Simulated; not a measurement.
# SiH₃O+ (singlet): one geometry, many settings, part 2 of 2

Gaussian basis; the settings change from run to run. Earlier steps stand in the parts before.

### Step 7. CCSD(T) on RHF/6-31G*

in.yaml reads:

```yaml
crystal:
  periodic: [false, false, false]
  atoms:
    - {symbol: Si, position_ang: [0.004053, 0.000000, 0.532729]}
    - {symbol: O, position_ang: [-0.021964, 0.000002, -1.124355]}
    - {symbol: H, position_ang: [1.476262, -0.000114, 0.783135]}
    - {symbol: H, position_ang: [-0.620188, 1.217950, 1.110025]}
    - {symbol: H, position_ang: [-0.620376, -1.217854, 1.110025]}
basis:
  gaussian: {orbitals: "6-31G*"}
total_charge: 1
magnetization: {spin_polarized: false}
correlation: {method: ccsd_t, electrons: all}
```

Run with:

```console
> dft run in.yaml --threads 1 --pin off --events-out ev --progress --plain --max-ram 2393MiB
```

The log of the run, shortened:

```text
Functional definition: HF
  name "HF"
  cite "Fock, Z. Phys. 61, 126 (1930) doi:10.1007/BF01340294"
  parent pbe
[...]
387 factors; integrals over basis functions are off by at most 1.3e-3 eV
[...]
mean field -9932.08393221 eV, -364.9973523005 hartree, gradient 3.4e-6 eV, S^2 0.000000; 7 other end points of the search recorded, 0 dependent functions left out; unrestricted orbitals would lower it
[...]
determinant -9932.08393221 eV, -364.9973523005 hartree, with singles and doubles -9940.24196245 eV, -365.2971543819 hartree
determinant -9931.69064542 eV, -364.9828992776 hartree, with singles and doubles -9939.77402729 eV, -365.2799580823 hartree
determinant -9932.08393221 eV, -364.9973523005 hartree, with singles and doubles -9940.26369248 eV, -365.2979529461 hartree
determinant -9931.69064542 eV, -364.9828992776 hartree, with singles and doubles -9939.80814782 eV, -365.2812119885 hartree
[...]
unrestricted determinant -9934.03655231 eV, -365.0691097657 hartree, S^2 1.0234
reference -9932.08393221 eV, -364.9973523005 hartree; 12, 12 occupied and 28, 28 virtual orbitals, 387 factors
second order -6.43504429 eV of doubles, -0.00000000 eV of singles
cycle   1  -8.17975837 eV  change    1.9e-6 eV  update   6.5e-6
perturbative correction -0.77948655 eV, -0.0286456022 hartree
Total energy: -9941.04317712 eV, -365.3265984782 hartree
```

Run time: 3.9 s. Hardware: 1 thread of Arm Neoverse V2, shared host.

From the report: correlation -8.9592 eV; T1 0.074; largest double amplitude 0.29.

### Step 8. MP2 on UHF/cc-pVDZ

Edit in.yaml of step 7 so:

```diff
@@ -9,5 +9,6 @@
 basis:
-  gaussian: {orbitals: "6-31G*"}
+  gaussian: {orbitals: cc-pVDZ}
 total_charge: 1
-magnetization: {spin_polarized: false}
-correlation: {method: ccsd_t, electrons: all}
+magnetization: {spin_polarized: true, initial_magnetization: 0}
+correlation: {method: mp2, electrons: outside_noble_gas}
+output: {forces: true}
```

Launched as before.

The log of the run, shortened:

```text
Functional definition: HF
  name "HF"
  cite "Fock, Z. Phys. 61, 126 (1930) doi:10.1007/BF01340294"
  parent pbe
[...]
438 factors; integrals over basis functions are off by at most 1.1e-3 eV
[...]
mean field -9934.56647942 eV, -365.0885842277 hartree, gradient 2.1e-6 eV, S^2 1.025349; 16 other end points of the search recorded, 0 dependent functions left out
6 core orbitals not correlated: weight in the atoms' cores, before any rotation towards them, 1.000 or more for the frozen orbitals, at most 0.000 for the correlated occupied ones
reference -9934.56647942 eV, -365.0885842277 hartree; 6, 6 occupied and 35, 35 virtual orbitals, 438 factors
second order -5.81438837 eV of doubles, -0.00000000 eV of singles
[...]
Total energy: -9940.38086779 eV, -365.3022590591 hartree
Atom 0 at     0.004053     0.000000     0.532729 Å, force    -1.771088     0.000137     2.571744 eV/Å
Atom 1 at    -0.021964     0.000002    -1.124355 Å, force     0.324144    -0.000025    -1.364748 eV/Å
Atom 2 at     1.476262    -0.000114     0.783135 Å, force     1.242947    -0.000096    -0.427944 eV/Å
Atom 3 at    -0.620188     1.217950     1.110025 Å, force     0.102025     0.340227    -0.389526 eV/Å
Atom 4 at    -0.620376    -1.217854     1.110025 Å, force     0.101972    -0.340243    -0.389526 eV/Å
Dipole moment:     0.096271    -0.000007     0.414897 e Å
```

Wall time 2.7 s (1 thread of Arm Neoverse V2, shared host).

From the report: ⟨S²⟩ of the determinant 1.025 (pure singlet: 0.00). The determinant is far from a pure spin state, so its energy mixes those of several spin states (harmless only where they are near-degenerate, as at dissociation).

### Step 9. BCCD on UHF/cc-pVDZ

Edit in.yaml of step 8 so:

```diff
@@ -12,3 +12,3 @@
 magnetization: {spin_polarized: true, initial_magnetization: 0}
-correlation: {method: mp2, electrons: outside_noble_gas}
-output: {forces: true}
+correlation: {method: bccd, electrons: valence}
+scf: {lower_state_search: light}
```

Launched as before.

The log of the run, shortened:

```text
Functional definition: HF
  name "HF"
  cite "Fock, Z. Phys. 61, 126 (1930) doi:10.1007/BF01340294"
  parent pbe
[...]
438 factors; integrals over basis functions are off by at most 1.1e-3 eV
[...]
mean field -9934.56647942 eV, -365.0885842277 hartree, gradient 2.1e-6 eV, S^2 1.025349; 18 other end points of the search recorded, 0 dependent functions left out
determinant -9934.56647942 eV, -365.0885842277 hartree, with singles and doubles -9942.03772765 eV, -365.3631475360 hartree
determinant -9933.95626560 eV, -365.0661592833 hartree, with singles and doubles -9941.16486847 eV, -365.3310705526 hartree
determinant -9933.52868281 eV, -365.0504459056 hartree, with singles and doubles -9940.77796718 eV, -365.3168521924 hartree
determinant -9932.60476135 eV, -365.0164924183 hartree, with singles and doubles -9941.13798928 eV, -365.3300827606 hartree
determinant -9932.56067648 eV, -365.0148723292 hartree, with singles and doubles -9939.64424929 eV, -365.2751888286 hartree
6 core orbitals not correlated: weight in the atoms' cores, before any rotation towards them, 1.000 or more for the frozen orbitals, at most 0.000 for the correlated occupied ones
reference -9934.56647942 eV, -365.0885842277 hartree; 6, 6 occupied and 35, 35 virtual orbitals, 438 factors
second order -5.81438837 eV of doubles, -0.00000000 eV of singles
cycle   1  -7.34443173 eV  change    1.3e-1 eV  update   8.0e-2
[...]
cycle  20  -7.42040098 eV  change    2.0e-6 eV  update   6.6e-6
WARN: the results are in doubt because among natural orbitals full CI differs from the method by +0.965 eV
Total energy: -9941.98688040 eV, -365.3612789340 hartree
In doubt: among natural orbitals full CI differs from the method by +0.965 eV
```

Run time: 12 s. Hardware: 1 thread of Arm Neoverse V2, shared host.

From the report: ⟨S²⟩ of the determinant 1.025 (pure singlet: 0.00); correlation -7.4204 eV; largest double amplitude 0.12. The determinant is far from a pure spin state, so its energy mixes those of several spin states (harmless only where they are near-degenerate, as at dissociation). The program marks this result as in doubt; its last lines say why.

### Step 10. CCSDT(Q)/B on UHF/6-31G

Edit in.yaml of step 9 so:

```diff
@@ -9,6 +9,6 @@
 basis:
-  gaussian: {orbitals: cc-pVDZ}
+  gaussian: {orbitals: 6-31G}
 total_charge: 1
 magnetization: {spin_polarized: true, initial_magnetization: 0}
-correlation: {method: bccd, electrons: valence}
-scf: {lower_state_search: light}
+correlation: {method: ccsdt_q_b, electrons: outside_noble_gas}
+output: {forces: true}
```

Launched as before.

The log of the run, shortened:

```text
Functional definition: HF
  name "HF"
  cite "Fock, Z. Phys. 61, 126 (1930) doi:10.1007/BF01340294"
  parent pbe
[...]
579 factors; integrals over basis functions are off by at most 7.6e-8 eV
[...]
mean field -9931.74368563 eV, -364.9848484692 hartree, gradient 7.8e-8 eV, S^2 1.017279; 22 other end points of the search recorded, 0 dependent functions left out
determinant -9931.74368563 eV, -364.9848484692 hartree, with singles and doubles -9936.47990877 eV, -365.1589014594 hartree
determinant -9930.76233552 eV, -364.9487845178 hartree, with singles and doubles -9935.37522871 eV, -365.1183052159 hartree
determinant -9930.59944049 eV, -364.9427982360 hartree, with singles and doubles -9935.37871628 eV, -365.1184333816 hartree
determinant -9930.37684792 eV, -364.9346181097 hartree, with singles and doubles -9935.01451066 eV, -365.1050490719 hartree
[...]
second order -3.31523811 eV of doubles, -0.00000000 eV of singles
cycle   1  -3.81004572 eV  change   -4.9e-1 eV  update   1.2e-1
[...]
cycle  10  -5.43618282 eV  change   -2.7e-8 eV  update   1.7e-8
perturbative correction -0.05615986 eV, -0.0020638370 hartree
WARN: the results are in doubt because among natural orbitals full CI differs from the method by +1.470 eV
[...]
Total energy: -9937.23602831 eV, -365.1866883399 hartree
Atom 0 at     0.004053     0.000000     0.532729 Å, force     0.089601    -0.000007     4.721263 eV/Å
Atom 1 at    -0.021964     0.000002    -1.124355 Å, force    -0.192432     0.000015    -4.640706 eV/Å
Atom 2 at     1.476262    -0.000114     0.783135 Å, force     0.932246    -0.000072    -0.046520 eV/Å
Atom 3 at    -0.620188     1.217950     1.110025 Å, force    -0.414645     0.800273    -0.017018 eV/Å
Atom 4 at    -0.620376    -1.217854     1.110025 Å, force    -0.414769    -0.800209    -0.017018 eV/Å
Dipole moment:    -0.014539     0.000001     0.461953 e Å
In doubt: among natural orbitals full CI differs from the method by +1.470 eV
```

Run time: 61 s. Hardware: 1 thread of Arm Neoverse V2, shared host; peak memory 0.49 GiB.

From the report: ⟨S²⟩ of the determinant 1.017 (pure singlet: 0.00); correlation -5.4923 eV; T1 0.060; largest double amplitude 0.49. The determinant is far from a pure spin state, so its energy mixes those of several spin states (harmless only where they are near-degenerate, as at dissociation). The program marks this result as in doubt; its last lines say why.

### Step 11. The runs in one table

 † marks a result that the program doubts.

```csv
level,correlated,functions,energy (eV),time
BCCD on RHF/cc-pVDZ †,outside noble gas,47,-9941.0940,3.8 s
BCCD/cc-pVDZ (on PBE orbitals) †,outside noble gas,47,-9941.0005,7.5 s
"NEVPT2(6,5)/6-31G* (mean of several states) †",outside noble gas,40,-9939.3811,4.8 s
MP2 on RHF/6-31++G**,valence,60,-9938.8386,1.2 s
BCCD/STO-3G (on r2SCAN orbitals) †,valence,17,-9820.6205,4.3 s
CCSD(T) on RHF/6-31G*,all,40,-9941.0432,3.9 s
MP2 on UHF/cc-pVDZ,outside noble gas,47,-9940.3809,2.7 s
BCCD on UHF/cc-pVDZ †,valence,47,-9941.9869,12 s
CCSDT(Q)/B on UHF/6-31G †,outside noble gas,28,-9937.2360,61 s
```

### Step 12. Outcome

This closing draws on all 2 parts.

| quantity | value |
| --- | --- |
| runs | 9 |
| quickest | MP2 on RHF/6-31++G**, 1.2 s |
| slowest | CCSDT(Q)/B on UHF/6-31G †, 61 s |

**Reading.** Total energies in different bases, with other cores or another treatment of relativity can't be set against each other. CCSDT(Q)/B on UHF/6-31G † took 52 times as long as MP2 on RHF/6-31++G**; the jobs differ in more than the method.
